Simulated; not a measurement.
# H3S+ (triplet): correlated methods under varied settings at scale of all distances = 2.364

Aim: run H3S+ (triplet) at one geometry under a spread of methods and options, and see what each costs and gives.

Computed with an electronic-structure code, Gaussian basis. Level: the settings change from run to run.

14 further runs of the same task are left out: 2 for a known fault of the program, 9 that didn't finish, 3 set aside as unsound or not needed. Runs told in other sessions of the task aren't counted.

## 1. The geometry

The geometry derives from a PBE0/def2-TZVP stationary point (not a proven minimum). All distances are scaled together.

4 atoms, charge 1, spin multiplicity 3.

Atoms are counted from 1 here; the program's logs count them from 0.

No contacts short enough for the rule that draws bonds.

## 2. MRCISD+Q(relaxed)(6,4)/6-31G

Input file in.yaml:

```yaml
crystal:
  periodic: [false, false, false]
  atoms:
    - {symbol: S, position_ang: [0.000000, -0.092442, 0.000000]}
    - {symbol: H, position_ang: [0.000000, 3.116641, 0.000000]}
    - {symbol: H, position_ang: [0.000000, -0.087924, 3.593580]}
    - {symbol: H, position_ang: [0.000000, -0.087924, -3.593580]}
basis:
  gaussian: {orbitals: 6-31G}
total_charge: 1
magnetization: {spin_polarized: false, initial_magnetization: 2}
correlation: {method: fic_mrcisd_q_relaxed, electrons: outside_noble_gas, active_space: {window: {electrons: 6, orbitals: 4}}}
scf: {lower_state_search: off}
```

Started as:

```console
> dft run in.yaml --threads 1 --pin off --events-out ev --progress --plain --max-ram 2393MiB
```

Standard output, shortened:

```text
Functional definition: HF
  name "HF"
  cite "Fock, Z. Phys. 61, 126 (1930) doi:10.1007/BF01340294"
  parent pbe
[...]
239 factors; integrals over basis functions are off by at most 2.4e-4 eV
[...]
mean field -10842.02304237 eV, -398.4369978200 hartree, gradient 1.7e-6 eV, S^2 2.000000; 0 other end points of the search recorded, 0 dependent functions left out
reference -10842.02304237 eV, -398.4369978200 hartree; 10, 8 occupied and 9, 11 virtual orbitals, 239 factors
state -10842.07287848 eV, -398.4388292633 hartree
contracted CI cycle   1: correlation 0.00000000 eV, 0.0000000000 hartree, residual 7.29e0 eV
contracted CI cycle   2: correlation -1.72571838 eV, -0.0634189809 hartree, residual 2.76e0 eV
contracted CI cycle   3: correlation -2.30912535 eV, -0.0848587916 hartree, residual 2.88e0 eV
contracted CI cycle   4: correlation -2.70629346 eV, -0.0994544502 hartree, residual 1.39e0 eV
contracted CI cycle   5: correlation -2.74989152 eV, -0.1010566494 hartree, residual 5.43e-1 eV
contracted CI cycle   6: correlation -2.75754760 eV, -0.1013380050 hartree, residual 2.49e-1 eV
contracted CI cycle   7: correlation -2.76275774 eV, -0.1015294741 hartree, residual 2.98e-1 eV
contracted CI cycle   8: correlation -2.76711053 eV, -0.1016894362 hartree, residual 1.66e-1 eV
contracted CI cycle   9: correlation -2.76781866 eV, -0.1017154595 hartree, residual 9.25e-2 eV
contracted CI cycle  10: correlation -2.76823033 eV, -0.1017305884 hartree, residual 7.41e-2 eV
contracted CI cycle  11: correlation -2.76856260 eV, -0.1017427990 hartree, residual 5.70e-2 eV
contracted CI cycle  12: correlation -2.76865904 eV, -0.1017463430 hartree, residual 2.75e-2 eV
contracted CI cycle  13: correlation -2.76867862 eV, -0.1017470628 hartree, residual 1.16e-2 eV
contracted CI cycle  14: correlation -2.76868193 eV, -0.1017471843 hartree, residual 3.80e-3 eV
contracted CI cycle  15: correlation -2.76868244 eV, -0.1017472032 hartree, residual 1.74e-3 eV
contracted CI cycle  16: correlation -2.76868263 eV, -0.1017472100 hartree, residual 1.29e-3 eV
contracted CI cycle  17: correlation -2.76868272 eV, -0.1017472133 hartree, residual 8.51e-4 eV
contracted CI cycle  18: correlation -2.76868275 eV, -0.1017472144 hartree, residual 4.51e-4 eV
contracted CI cycle  19: correlation -2.76868276 eV, -0.1017472148 hartree, residual 3.35e-4 eV
contracted CI cycle  20: correlation -2.76868277 eV, -0.1017472150 hartree, residual 1.74e-4 eV
contracted CI cycle  21: correlation -2.76868277 eV, -0.1017472150 hartree, residual 9.88e-5 eV
state -10842.07287848 eV, -398.4388292633 hartree; corrected -10846.61244115 eV, -398.6056551144 hartree
WARN: 2 active orbitals are nearly empty or full. The corrections depend on them more than the energy does, and are more stable in an active space without them
Total energy: -10846.61244115 eV, -398.6056551144 hartree
Checks for a lower state left out: stability, starts, cluster_reference, orbital_swaps, neighbouring_geometries, increment
```

Wall time 0.63 s (1 thread of AMD EPYC 7B13, shared host).

From the report: 4 determinants; active occupations 2.00, 2.00, 1.00, 1.00. The report marks this result as in doubt.

## 3. CISD/cc-pVDZ

Input file in.yaml:

```yaml
crystal:
  periodic: [false, false, false]
  atoms:
    - {symbol: S, position_ang: [0.000000, -0.092442, 0.000000]}
    - {symbol: H, position_ang: [0.000000, 3.116641, 0.000000]}
    - {symbol: H, position_ang: [0.000000, -0.087924, 3.593580]}
    - {symbol: H, position_ang: [0.000000, -0.087924, -3.593580]}
basis:
  gaussian: {orbitals: cc-pVDZ}
total_charge: 1
magnetization: {spin_polarized: false, initial_magnetization: 2}
correlation: {active_space: {ras: {orbitals: [3, 2, 23], electrons: 8, max_holes: 2, max_particles: 2}, fixed_orbitals: true}}
```

The command is unchanged.

Standard output, shortened:

```text
Functional definition: HF
  name "HF"
  cite "Fock, Z. Phys. 61, 126 (1930) doi:10.1007/BF01340294"
  parent pbe
[...]
327 factors; integrals over basis functions are off by at most 2.4e-4 eV
[...]
mean field -10842.78420455 eV, -398.4649700140 hartree, gradient 6.0e-7 eV, S^2 2.000000; 23 other end points of the search recorded, 0 dependent functions left out
reference -10842.78420455 eV, -398.4649700140 hartree; 10, 8 occupied and 23, 25 virtual orbitals, 327 factors
state -10848.01182652 eV, -398.6570815780 hartree
Total energy: -10848.01182652 eV, -398.6570815780 hartree
```

It took 2 s on 1 thread of AMD EPYC 7B13, shared host.

From the report: 10,892 determinants.

## 4. CCSD(T) on UHF/def2-SVP

Input file in.yaml:

```yaml
crystal:
  periodic: [false, false, false]
  atoms:
    - {symbol: S, position_ang: [0.000000, -0.092442, 0.000000]}
    - {symbol: H, position_ang: [0.000000, 3.116641, 0.000000]}
    - {symbol: H, position_ang: [0.000000, -0.087924, 3.593580]}
    - {symbol: H, position_ang: [0.000000, -0.087924, -3.593580]}
basis:
  gaussian: {orbitals: def2-SVP}
total_charge: 1
magnetization: {spin_polarized: true, initial_magnetization: 2}
correlation: {method: ccsd_t, electrons: all}
scf: {lower_state_search: off}
output: {forces: true}
```

Launched as before.

Standard output, shortened:

```text
Functional definition: HF
  name "HF"
  cite "Fock, Z. Phys. 61, 126 (1930) doi:10.1007/BF01340294"
  parent pbe
[...]
320 factors; integrals over basis functions are off by at most 1.3e-4 eV
[...]
mean field -10844.46095981 eV, -398.5265896332 hartree, gradient 2.8e-6 eV, S^2 3.987696; 0 other end points of the search recorded, 0 dependent functions left out
reference -10844.46095981 eV, -398.5265896332 hartree; 10, 8 occupied and 23, 25 virtual orbitals, 320 factors
second order -2.09429114 eV of doubles, -0.00000000 eV of singles
cycle   1  -2.46930610 eV  change   -3.8e-1 eV  update   3.8e-2
[...]
cycle  29  -2.57783035 eV  change    1.9e-8 eV  update   3.0e-6
perturbative correction -0.03131167 eV, -0.0011506826 hartree
[...]
Total energy: -10847.07010182 eV, -398.6224738339 hartree
Atom 0 at     0.000000    -0.092442     0.000000 Å, force    -0.000000    -0.094252    -0.000000 eV/Å
Atom 1 at     0.000000     3.116641     0.000000 Å, force     0.000000     0.094211     0.000000 eV/Å
Atom 2 at     0.000000    -0.087924     3.593580 Å, force     0.000000     0.000020    -0.051319 eV/Å
Atom 3 at     0.000000    -0.087924    -3.593580 Å, force     0.000000     0.000020     0.051319 eV/Å
Dipole moment:     0.000000    -0.156529    -0.000000 e Å
Checks for a lower state left out: starts, cluster_reference, orbital_swaps, neighbouring_geometries, increment
```

Run time: 3.9 s. Hardware: 1 thread of AMD EPYC 7B13, shared host.

From the report: ⟨S²⟩ of the determinant 3.988 (pure triplet: 2.00); correlation -2.6091 eV; T1 0.004; largest double amplitude 0.05. The determinant of CCSD(T) (⟨S²⟩ 3.99) is far from a pure spin state, so its energy mixes those of several spin states; high orders of coupled cluster remove much of that, low ones don't.

## 5. CISD/6-31G

Edit in.yaml of step 4 so:

```diff
@@ -8,7 +8,6 @@
 basis:
-  gaussian: {orbitals: def2-SVP}
+  gaussian: {orbitals: 6-31G}
 total_charge: 1
-magnetization: {spin_polarized: true, initial_magnetization: 2}
-correlation: {method: ccsd_t, electrons: all}
+magnetization: {spin_polarized: false, initial_magnetization: 2}
+correlation: {active_space: {ras: {orbitals: [8, 2, 9], electrons: 18, max_holes: 2, max_particles: 2}, fixed_orbitals: true}}
 scf: {lower_state_search: off}
-output: {forces: true}
```

The command is unchanged.

Standard output, shortened:

```text
Functional definition: HF
  name "HF"
  cite "Fock, Z. Phys. 61, 126 (1930) doi:10.1007/BF01340294"
  parent pbe
[...]
239 factors; integrals over basis functions are off by at most 2.4e-4 eV
[...]
mean field -10842.02304237 eV, -398.4369978200 hartree, gradient 1.7e-6 eV, S^2 2.000000; 0 other end points of the search recorded, 0 dependent functions left out
reference -10842.02304237 eV, -398.4369978200 hartree; 10, 8 occupied and 9, 11 virtual orbitals, 239 factors
state -10847.00136776 eV, -398.6199479035 hartree
Total energy: -10847.00136776 eV, -398.6199479035 hartree
Checks for a lower state left out: stability, starts, cluster_reference, orbital_swaps, neighbouring_geometries, increment
```

Run time: 1.6 s. Hardware: 1 thread of AMD EPYC 7B13, shared host.

From the report: 9,368 determinants.

## 6. CISDTQ/6-31G

Edit in.yaml of step 5 so:

```diff
@@ -11,3 +11,4 @@
 magnetization: {spin_polarized: false, initial_magnetization: 2}
-correlation: {active_space: {ras: {orbitals: [8, 2, 9], electrons: 18, max_holes: 2, max_particles: 2}, fixed_orbitals: true}}
+correlation: {active_space: {ras: {orbitals: [3, 2, 9], electrons: 8, max_holes: 4, max_particles: 4}, fixed_orbitals: true}}
 scf: {lower_state_search: off}
+output: {forces: true}
```

Same command.

Standard output, shortened:

```text
Functional definition: HF
  name "HF"
  cite "Fock, Z. Phys. 61, 126 (1930) doi:10.1007/BF01340294"
  parent pbe
[...]
239 factors; integrals over basis functions are off by at most 2.4e-4 eV
[...]
mean field -10842.07287848 eV, -398.4388292633 hartree, gradient 1.8e-6 eV, S^2 2.000000; 1 other end points of the search recorded, 0 dependent functions left out
reference -10842.07287848 eV, -398.4388292633 hartree; 10, 8 occupied and 9, 11 virtual orbitals, 239 factors
state -10847.74597608 eV, -398.6473117545 hartree
[...]
Total energy: -10847.74597608 eV, -398.6473117545 hartree
Atom 0 at     0.000000    -0.092442     0.000000 Å, force     0.000000     0.202849    -0.000000 eV/Å
Atom 1 at     0.000000     3.116641     0.000000 Å, force    -0.000000    -0.202473    -0.000000 eV/Å
Atom 2 at     0.000000    -0.087924     3.593580 Å, force    -0.000000    -0.000188    -0.049129 eV/Å
Atom 3 at     0.000000    -0.087924    -3.593580 Å, force     0.000000    -0.000188     0.049129 eV/Å
Dipole moment:     0.000000    -0.069963    -0.000000 e Å
Checks for a lower state left out: starts, cluster_reference, orbital_swaps, neighbouring_geometries, increment
```

Wall time 2.3 s (1 thread of AMD EPYC 7B13, shared host).

From the report: 66,546 determinants.

## 7. MP2 on UHF/6-31++G**

Input file in.yaml:

```yaml
crystal:
  periodic: [false, false, false]
  atoms:
    - {symbol: S, position_ang: [0.000000, -0.092442, 0.000000]}
    - {symbol: H, position_ang: [0.000000, 3.116641, 0.000000]}
    - {symbol: H, position_ang: [0.000000, -0.087924, 3.593580]}
    - {symbol: H, position_ang: [0.000000, -0.087924, -3.593580]}
basis:
  gaussian: {orbitals: "6-31++G**"}
total_charge: 1
magnetization: {spin_polarized: true, initial_magnetization: 2}
correlation: {method: mp2, electrons: valence}
scf: {lower_state_search: off}
```

Launched as before.

Standard output, shortened:

```text
Functional definition: HF
  name "HF"
  cite "Fock, Z. Phys. 61, 126 (1930) doi:10.1007/BF01340294"
  parent pbe
[...]
362 factors; integrals over basis functions are off by at most 6.9e-4 eV
[...]
mean field -10847.47578067 eV, -398.6373822566 hartree, gradient 2.2e-6 eV, S^2 3.988002; 0 other end points of the search recorded, 0 dependent functions left out
5 core orbitals not correlated: weight in the atoms' cores, before any rotation towards them, 1.000 or more for the frozen orbitals, at most 0.000 for the correlated occupied ones
reference -10847.47578067 eV, -398.6373822566 hartree; 5, 3 occupied and 31, 33 virtual orbitals, 362 factors
second order -1.80163708 eV of doubles, -0.00000000 eV of singles
Total energy: -10849.27741775 eV, -398.7035911981 hartree
Checks for a lower state left out: stability, starts, cluster_reference, orbital_swaps, neighbouring_geometries, increment
```

It took 0.18 s on 1 thread of AMD EPYC 7B13, shared host.

From the report: ⟨S²⟩ of the determinant 3.988 (pure triplet: 2.00). The determinant of MP2 (⟨S²⟩ 3.99) is far from a pure spin state, so its energy mixes those of several spin states; that is harmless only where they are near-degenerate.

## 8. CISDT/6-31G

Edit in.yaml of step 7 so:

```diff
@@ -8,6 +8,7 @@
 basis:
-  gaussian: {orbitals: "6-31++G**"}
+  gaussian: {orbitals: 6-31G}
 total_charge: 1
-magnetization: {spin_polarized: true, initial_magnetization: 2}
-correlation: {method: mp2, electrons: valence}
+magnetization: {spin_polarized: false, initial_magnetization: 2}
+hamiltonian: {pseudopotentials: {relativity: none}}
+correlation: {active_space: {ras: {orbitals: [3, 2, 9], electrons: 8, max_holes: 3, max_particles: 3}, fixed_orbitals: true}}
 scf: {lower_state_search: off}
```

Launched as before.

Standard output, shortened:

```text
Functional definition: HF
  name "HF"
  cite "Fock, Z. Phys. 61, 126 (1930) doi:10.1007/BF01340294"
  parent pbe
[...]
239 factors; integrals over basis functions are off by at most 2.4e-4 eV
[...]
mean field -10842.02304237 eV, -398.4369978200 hartree, gradient 1.7e-6 eV, S^2 2.000000; 0 other end points of the search recorded, 0 dependent functions left out
reference -10842.02304237 eV, -398.4369978200 hartree; 10, 8 occupied and 9, 11 virtual orbitals, 239 factors
state -10847.61304012 eV, -398.6424264482 hartree
Total energy: -10847.61304012 eV, -398.6424264482 hartree
Checks for a lower state left out: stability, starts, cluster_reference, orbital_swaps, neighbouring_geometries, increment
```

Run time: 0.85 s. Hardware: 1 thread of AMD EPYC 7B13, shared host.

From the report: 13,272 determinants.

## 9. CASSCF(6,4)/STO-3G

Input file in.yaml:

```yaml
crystal:
  periodic: [false, false, false]
  atoms:
    - {symbol: S, position_ang: [0.000000, -0.092442, 0.000000]}
    - {symbol: H, position_ang: [0.000000, 3.116641, 0.000000]}
    - {symbol: H, position_ang: [0.000000, -0.087924, 3.593580]}
    - {symbol: H, position_ang: [0.000000, -0.087924, -3.593580]}
basis:
  gaussian: {orbitals: STO-3G}
total_charge: 1
magnetization: {spin_polarized: false, initial_magnetization: 2}
correlation: {active_space: {window: {electrons: 6, orbitals: 4}}}
accuracy: high
output: {forces: true}
```

The command is unchanged.

Standard output, shortened:

```text
Functional definition: HF
  name "HF"
  cite "Fock, Z. Phys. 61, 126 (1930) doi:10.1007/BF01340294"
  parent pbe
[...]
168 factors; integrals over basis functions are off by at most 1.3e-8 eV
[...]
mean field -10722.52304752 eV, -394.0454540093 hartree, gradient 5.5e-9 eV, S^2 2.000000; 32 other end points of the search recorded, 0 dependent functions left out
reference -10722.52304752 eV, -394.0454540093 hartree; 10, 8 occupied and 2, 4 virtual orbitals, 168 factors
state -10722.52304752 eV, -394.0454540093 hartree
[...]
Total energy: -10722.52304752 eV, -394.0454540093 hartree
Atom 0 at     0.000000    -0.092442     0.000000 Å, force    -0.000000     1.509441     0.000000 eV/Å
Atom 1 at     0.000000     3.116641     0.000000 Å, force     0.000000    -1.509243     0.000000 eV/Å
Atom 2 at     0.000000    -0.087924     3.593580 Å, force     0.000000    -0.000099    -0.007842 eV/Å
Atom 3 at     0.000000    -0.087924    -3.593580 Å, force     0.000000    -0.000099     0.007842 eV/Å
Dipole moment:    -0.000000     1.501528    -0.000000 e Å
```

It took 2.4 s on 1 thread of AMD EPYC 7B13, shared host.

From the report: 16 determinants; active occupations 2.00, 2.00, 1.00, 1.00. With so small a space the active step adds no correlation: the energy is the mean field's.

## 10. The runs in one table


```
                         level         correlated  functions  energy (eV)  from FCI (meV)    time
MRCISD+Q(relaxed)(6,4)/6-31G †  outside noble gas         19  -10846.6124          1162.2  0.63 s
                  CISD/cc-pVDZ  outside noble gas         33  -10848.0118                     2 s
       CCSD(T) on UHF/def2-SVP                all         33  -10847.0701                   3.9 s
                    CISD/6-31G                all         19  -10847.0014                   1.6 s
                  CISDTQ/6-31G  outside noble gas         19  -10847.7460            28.6   2.3 s
          MP2 on UHF/6-31++G**            valence         41  -10849.2774                  0.18 s
                   CISDT/6-31G  outside noble gas         19  -10847.6130                  0.85 s
            CASSCF(6,4)/STO-3G                            12  -10722.5230                   2.4 s
```

## 11. Summary of results

| quantity | value |
| --- | --- |
| runs | 8 |
| quickest | MP2 on UHF/6-31++G**, 0.18 s |
| slowest | CCSD(T) on UHF/def2-SVP, 3.9 s |

In words: Total energies in different bases, with other cores or another treatment of relativity can't be set against each other. CCSD(T) on UHF/def2-SVP took 22 times as long as MP2 on UHF/6-31++G**; the jobs differ in more than the method. Among the correlated runs with a miss given, it spans +29 to +1162 meV.
